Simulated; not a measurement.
ZnGa₂Se₄ (I-4, No. 82; cell taken from a computed entry), treated with r²SCAN (PAW).

Settings: plane-wave cutoff 560 eV, 10×10×10 k mesh, Fermi–Dirac smearing 0.01 eV, scalar-relativistic PAW data made under PBE.

Cell (relaxed with PBEsol):

```
CELL_PARAMETERS angstrom
     -2.75346     2.75346     5.42866
      2.75346    -2.75346     5.42866
      2.75346     2.75346    -5.42866
ATOMIC_POSITIONS crystal
  Zn 0.50000 0.50000 0.00000
  Ga 0.25000 0.75000 0.50000
  Ga 0.00000 0.00000 0.00000
  Se 0.63424 0.12943 0.03249
  Se 0.87057 0.90306 0.50481
  Se 0.09694 0.60176 0.96751
  Se 0.39824 0.36576 0.49519
```

Problem. Give the computed band gap.

Solution. 
band gap: 2.07 eV (direct)

Measured, for comparison: band gap 2.2 eV (temperature not stated, the source names no phase, not corrected to a static lattice; as tabulated in Kim et al. (2020), doi:10.1038/s41597-020-00723-8).

Note: cell and atoms aren't relaxed at this level (largest force component 0.15 eV/Å, pressure 0.8 GPa); this cell isn't known to be the ambient phase, and symmetry holds it in the calculation.

Spin–orbit coupling is not included.

Static lattice: no zero-point or thermal effects.

The result took around 8 core-minutes (rough).
